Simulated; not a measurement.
# BSiH (singlet): correlated methods under varied settings at a displaced geometry (v1)

Aim: run BSiH (singlet) at one geometry under a spread of methods and options, and see what each costs and gives.

The runs use an electronic-structure code, Gaussian basis; the settings change from run to run.

14 further runs of the same task are left out: 5 that didn't finish, 9 set aside as unsound or not needed.

## 1. The geometry

The geometry is a PBE0/def2-TZVP stationary point (not a proven minimum) with its atoms shifted at random (size 0.040 Å).

3 atoms, charge 0, spin multiplicity 1.

Atoms are counted from 1 here; the program's logs count them from 0.

Bond lengths: Si1–B2 1.906 Å, B2–H3 1.231 Å. Angles: Si1–B2–H3 176.0°.

As a file:

| atom | x (Å) | y (Å) | z (Å) |
| --- | --- | --- | --- |
| Si1 | -0.0154 | -0.0090 | 1.6804 |
| B2 | -0.0163 | -0.0252 | -0.2259 |
| H3 | 0.0317 | 0.0342 | -1.4545 |

## 2. CCSDT(Q) on UHF/6-31G

Input file in.yaml:

```yaml
crystal:
  periodic: [false, false, false]
  atoms:
    - {symbol: Si, position_ang: [-0.015433, -0.009008, 1.680394]}
    - {symbol: B, position_ang: [-0.016266, -0.025151, -0.225907]}
    - {symbol: H, position_ang: [0.031698, 0.034159, -1.454487]}
basis:
  gaussian: {orbitals: 6-31G, point_charges: [{charge: -0.50, position_ang: [3.145, -0.348, -0.363]}]}
magnetization: {spin_polarized: true, initial_magnetization: 0}
correlation: {method: ccsdt_q, electrons: valence}
output: {forces: true}
```

Run with:

```sh
dft run in.yaml --threads 1 --pin off --events-out ev --progress --plain --max-ram 2393MiB
```

Standard output (excerpt; [...] marks lines left out):

```text
Functional definition: HF
  name "HF"
  cite "Fock, Z. Phys. 61, 126 (1930) doi:10.1007/BF01340294"
  parent pbe
[...]
489 factors; integrals over basis functions are off by at most 1.6e-7 eV
[...]
mean field -8545.12042026 eV, -314.0273833541 hartree, gradient 1.3e-6 eV, S^2 0.986577; 22 other end points of the search recorded, 0 dependent functions left out
determinant -8545.12042026 eV, -314.0273833541 hartree, with singles and doubles -8547.93676363 eV, -314.1308820636 hartree
determinant -8545.11342032 eV, -314.0271261108 hartree, with singles and doubles -8547.92423489 eV, -314.1304216412 hartree
determinant -8543.08156885 eV, -313.9524569467 hartree, with singles and doubles -8546.25423321 eV, -314.0690502113 hartree
determinant -8543.05358304 eV, -313.9514284870 hartree, with singles and doubles -8546.41382265 eV, -314.0749150151 hartree
determinant -8542.87902518 eV, -313.9450136038 hartree, with singles and doubles -8546.23165105 eV, -314.0682203321 hartree
determinant -8545.12042026 eV, -314.0273833541 hartree, with singles and doubles -8547.96540882 eV, -314.1319347552 hartree
determinant -8545.11342032 eV, -314.0271261108 hartree, with singles and doubles -8547.95754572 eV, -314.1316457914 hartree
determinant -8544.55629925 eV, -314.0066522893 hartree, with singles and doubles -8547.65124552 eV, -314.1203894669 hartree
determinant -8544.20046625 eV, -313.9935756675 hartree, with singles and doubles -8547.31848809 eV, -314.1081608566 hartree
6 core orbitals not correlated: weight in the atoms' cores, before any rotation towards them, 1.000 or more for the frozen orbitals, at most 0.000 for the correlated occupied ones
reference -8545.12042026 eV, -314.0273833541 hartree; 4, 4 occupied and 14, 14 virtual orbitals, 489 factors
second order -2.11518134 eV of doubles, -0.00000000 eV of singles
cycle   1  -2.53683389 eV  change   -4.2e-1 eV  update   8.0e-2
[...]
cycle  12  -3.16283916 eV  change  -3.0e-10 eV  update   6.9e-9
perturbative correction -0.03899759 eV, -0.0014331350 hartree
WARN: the results are in doubt because among natural orbitals full CI differs from the method by +0.497 eV
[...]
Total energy: -8548.32225701 eV, -314.1450486843 hartree
Atom 0 at    -0.015433    -0.009008     1.680394 Å, force     0.006915    -0.007217     0.686800 eV/Å
Atom 1 at    -0.016266    -0.025151    -0.225907 Å, force     0.137949     0.049143    -1.419831 eV/Å
Atom 2 at     0.031698     0.034159    -1.454487 Å, force    -0.050921    -0.051381     0.716042 eV/Å
Dipole moment:     0.133705    -0.018850    -0.311445 e Å
In doubt: among natural orbitals full CI differs from the method by +0.497 eV
```

Run time: 17 s. Hardware: 1 thread of Arm Neoverse V2, shared host.

From the report: ⟨S²⟩ of the determinant 0.987 (pure singlet: 0.00); correlation -3.2018 eV; T1 0.047; largest double amplitude 0.91. The determinant is far from a pure spin state, so its energy mixes those of several spin states (harmless only where they are near-degenerate, as at dissociation). Mind the lines of doubt at the end of the log.

## 3. BCCD on RHF/def2-mTZVP

Input file in.yaml:

```yaml
crystal:
  periodic: [false, false, false]
  atoms:
    - {symbol: Si, position_ang: [-0.015433, -0.009008, 1.680394]}
    - {symbol: B, position_ang: [-0.016266, -0.025151, -0.225907]}
    - {symbol: H, position_ang: [0.031698, 0.034159, -1.454487]}
basis:
  gaussian: {orbitals: def2-mTZVP}
magnetization: {spin_polarized: false}
correlation: {method: bccd, electrons: valence}
scf: {omitted_lower_state_checks: [cluster_reference]}
output: {forces: true}
```

Same command.

Standard output (excerpt; [...] marks lines left out):

```text
Functional definition: HF
  name "HF"
  cite "Fock, Z. Phys. 61, 126 (1930) doi:10.1007/BF01340294"
  parent pbe
[...]
391 factors; integrals over basis functions are off by at most 1.4e-3 eV
[...]
mean field -8545.54241524 eV, -314.0428913832 hartree, gradient 1.4e-10 eV, S^2 0.000000; 7 other end points of the search recorded, 0 dependent functions left out; unrestricted orbitals would lower it
6 core orbitals not correlated: weight in the atoms' cores, before any rotation towards them, 1.000 or more for the frozen orbitals, at most 0.000 for the correlated occupied ones
reference -8545.54241524 eV, -314.0428913832 hartree; 4, 4 occupied and 34, 34 virtual orbitals, 391 factors
second order -3.56923032 eV of doubles, -0.00000000 eV of singles
cycle   1  -4.12885942 eV  change   -5.6e-1 eV  update   8.4e-2
[...]
cycle   8  -4.45313756 eV  change   8.9e-10 eV  update  5.3e-10
[...]
Total energy: -8549.99555280 eV, -314.2065411702 hartree
Atom 0 at    -0.015433    -0.009008     1.680394 Å, force    -0.013596    -0.020848    -0.166470 eV/Å
Atom 1 at    -0.016266    -0.025151    -0.225907 Å, force     0.077425     0.103989    -0.931000 eV/Å
Atom 2 at     0.031698     0.034159    -1.454487 Å, force    -0.063829    -0.083141     1.097470 eV/Å
Dipole moment:     0.011112     0.015154    -0.104420 e Å
Checks for a lower state left out: cluster_reference
```

Run time: 1.7 s. Hardware: 1 thread of Arm Neoverse V2, shared host.

From the report: correlation -4.4531 eV; largest double amplitude 0.16.

## 4. CCSD(T) on UHF/STO-3G

Input file in.yaml:

```yaml
crystal:
  periodic: [false, false, false]
  atoms:
    - {symbol: Si, position_ang: [-0.015433, -0.009008, 1.680394]}
    - {symbol: B, position_ang: [-0.016266, -0.025151, -0.225907]}
    - {symbol: H, position_ang: [0.031698, 0.034159, -1.454487]}
basis:
  gaussian: {orbitals: STO-3G}
magnetization: {spin_polarized: true, initial_magnetization: 0}
correlation: {method: ccsd_t, electrons: all}
scf: {lower_state_search: full}
```

Same command.

Standard output (excerpt; [...] marks lines left out):

```text
Functional definition: HF
  name "HF"
  cite "Fock, Z. Phys. 61, 126 (1930) doi:10.1007/BF01340294"
  parent pbe
[...]
168 factors; integrals over basis functions are off by at most 3.8e-5 eV
[...]
mean field -8445.21189033 eV, -310.3558125994 hartree, gradient 3.2e-10 eV, S^2 1.012991; 39 other end points of the search recorded, 0 dependent functions left out
determinant -8445.21189033 eV, -310.3558125994 hartree, with singles and doubles -8447.82400491 eV, -310.4518060397 hartree
determinant -8445.20539948 eV, -310.3555740652 hartree, with singles and doubles -8447.82461674 eV, -310.4518285240 hartree
determinant -8444.97093982 eV, -310.3469578316 hartree, with singles and doubles -8447.84891455 eV, -310.4527214522 hartree
determinant -8444.77937591 eV, -310.3399179878 hartree, with singles and doubles -8447.45470112 eV, -310.4382343757 hartree
[...]
determinant -8444.77937591 eV, -310.3399179878 hartree, with singles and doubles -8447.48099720 eV, -310.4392007387 hartree
determinant -8444.77890197 eV, -310.3399005707 hartree, with singles and doubles -8447.48321655 eV, -310.4392822985 hartree
determinant -8444.11805001 eV, -310.3156147091 hartree, with singles and doubles -8447.49598404 eV, -310.4397514949 hartree
determinant -8444.11685818 eV, -310.3155709100 hartree, with singles and doubles -8447.49555891 eV, -310.4397358720 hartree
[...]
reference -8444.97093986 eV, -310.3469578331 hartree; 10, 10 occupied and 5, 5 virtual orbitals, 168 factors
second order -2.16932443 eV of doubles, -0.00000000 eV of singles
cycle   1  -2.58628322 eV  change   -4.4e-1 eV  update   7.2e-2
[...]
cycle  16  -2.91933724 eV  change    1.4e-5 eV  update   9.6e-6
perturbative correction -0.12744465 eV, -0.0046835046 hartree
WARN: the results are in doubt because among natural orbitals full CI differs from the method by +0.377 eV
Total energy: -8448.01772176 eV, -310.4589250026 hartree
In doubt: among natural orbitals full CI differs from the method by +0.377 eV
```

It took 2.1 s on 1 thread of Arm Neoverse V2, shared host.

From the report: ⟨S²⟩ of the determinant 1.001 (pure singlet: 0.00); correlation -3.0468 eV; T1 0.007; largest double amplitude 0.29. The determinant is far from a pure spin state, so its energy mixes those of several spin states (harmless only where they are near-degenerate, as at dissociation). Mind the lines of doubt at the end of the log.

## 5. BCCD on RHF/STO-3G

Input file in.yaml:

```yaml
crystal:
  periodic: [false, false, false]
  atoms:
    - {symbol: Si, position_ang: [-0.015433, -0.009008, 1.680394]}
    - {symbol: B, position_ang: [-0.016266, -0.025151, -0.225907]}
    - {symbol: H, position_ang: [0.031698, 0.034159, -1.454487]}
basis:
  gaussian: {orbitals: STO-3G, point_charges: [{charge: 1.00, position_ang: [2.933, -0.579, -0.888]}]}
magnetization: {spin_polarized: false}
correlation: {method: bccd, electrons: valence, diis_vectors: 2}
```

Launched as before.

Standard output (excerpt; [...] marks lines left out):

```text
Functional definition: HF
  name "HF"
  cite "Fock, Z. Phys. 61, 126 (1930) doi:10.1007/BF01340294"
  parent pbe
[...]
168 factors; integrals over basis functions are off by at most 3.8e-5 eV
[...]
mean field -8444.38117409 eV, -310.3252843406 hartree, gradient 2.0e-6 eV, S^2 0.000000; 6 other end points of the search recorded, 0 dependent functions left out; unrestricted orbitals would lower it
determinant -8444.38117409 eV, -310.3252843406 hartree, with singles and doubles -8447.69339376 eV, -310.4470061686 hartree
determinant -8444.02121059 eV, -310.3120559259 hartree, with singles and doubles -8447.35131669 eV, -310.4344350679 hartree
determinant -8444.38117409 eV, -310.3252843406 hartree, with singles and doubles -8447.69449324 eV, -310.4470465737 hartree
determinant -8444.02121059 eV, -310.3120559259 hartree, with singles and doubles -8447.35507096 eV, -310.4345730350 hartree
6 core orbitals not correlated: weight in the atoms' cores, before any rotation towards them, 1.000 or more for the frozen orbitals, at most 0.000 for the correlated occupied ones
reference -8444.38117409 eV, -310.3252843406 hartree; 4, 4 occupied and 5, 5 virtual orbitals, 168 factors
second order -2.43815732 eV of doubles, -0.00000000 eV of singles
cycle   1  -3.31300726 eV  change    3.1e-4 eV  update   4.4e-3
[...]
cycle  16  -3.31261894 eV  change    3.3e-7 eV  update   9.2e-6
WARN: these amplitudes may be one of several solutions (largest doubles amplitude 0.29, level shift 0.14 eV)
Total energy: -8447.69379303 eV, -310.4470208413 hartree
```

It took 0.18 s on 1 thread of Arm Neoverse V2, shared host.

From the report: correlation -3.3126 eV; largest double amplitude 0.29. The report flags that the cluster equations may have other roots.

## 6. BCCD(T) on UHF/def2-SVP

Input file in.yaml:

```yaml
crystal:
  periodic: [false, false, false]
  atoms:
    - {symbol: Si, position_ang: [-0.015433, -0.009008, 1.680394]}
    - {symbol: B, position_ang: [-0.016266, -0.025151, -0.225907]}
    - {symbol: H, position_ang: [0.031698, 0.034159, -1.454487]}
basis:
  gaussian: {orbitals: def2-SVP}
magnetization: {spin_polarized: true, initial_magnetization: 0}
correlation: {method: bccd_t, electrons: outside_noble_gas}
```

Same command.

Standard output (excerpt; [...] marks lines left out):

```text
Functional definition: HF
  name "HF"
  cite "Fock, Z. Phys. 61, 126 (1930) doi:10.1007/BF01340294"
  parent pbe
[...]
363 factors; integrals over basis functions are off by at most 1.2e-3 eV
[...]
mean field -8543.18989021 eV, -313.9564376830 hartree, gradient 1.5e-10 eV, S^2 1.009558; 31 other end points of the search recorded, 0 dependent functions left out
determinant -8543.18989021 eV, -313.9564376830 hartree, with singles and doubles -8547.61814852 eV, -314.1191731744 hartree
determinant -8543.18987618 eV, -313.9564371675 hartree, with singles and doubles -8547.61815014 eV, -314.1191732338 hartree
determinant -8542.48020308 eV, -313.9303571620 hartree, with singles and doubles -8547.04938039 eV, -314.0982713311 hartree
determinant -8542.40187650 eV, -313.9274787134 hartree, with singles and doubles -8547.12672975 eV, -314.1011138679 hartree
[...]
determinant -8542.32005429 eV, -313.9244718026 hartree, with singles and doubles -8547.15288598 eV, -314.1020750914 hartree
determinant -8542.31986913 eV, -313.9244649983 hartree, with singles and doubles -8547.15279755 eV, -314.1020718416 hartree
6 core orbitals not correlated: weight in the atoms' cores, before any rotation towards them, 1.000 or more for the frozen orbitals, at most 0.000 for the correlated occupied ones
reference -8543.18989021 eV, -313.9564376830 hartree; 4, 4 occupied and 27, 27 virtual orbitals, 363 factors
second order -3.53017561 eV of doubles, -0.00000000 eV of singles
cycle   1  -4.42994408 eV  change    5.1e-3 eV  update   6.9e-3
[...]
cycle  11  -4.42866305 eV  change   -4.9e-6 eV  update   6.1e-6
perturbative correction -0.21678725 eV, -0.0079667845 hartree
WARN: the results are in doubt because among natural orbitals full CI differs from the method by +0.552 eV
Total energy: -8547.83534051 eV, -314.1271548327 hartree
In doubt: among natural orbitals full CI differs from the method by +0.552 eV
```

Wall time 8.5 s (1 thread of Arm Neoverse V2, shared host).

From the report: ⟨S²⟩ of the determinant 1.010 (pure singlet: 0.00); correlation -4.6455 eV; largest double amplitude 0.15. The determinant is far from a pure spin state, so its energy mixes those of several spin states (harmless only where they are near-degenerate, as at dissociation). The program marks this result as in doubt; its last lines say why.

(Part 1 of 2 ends here.)
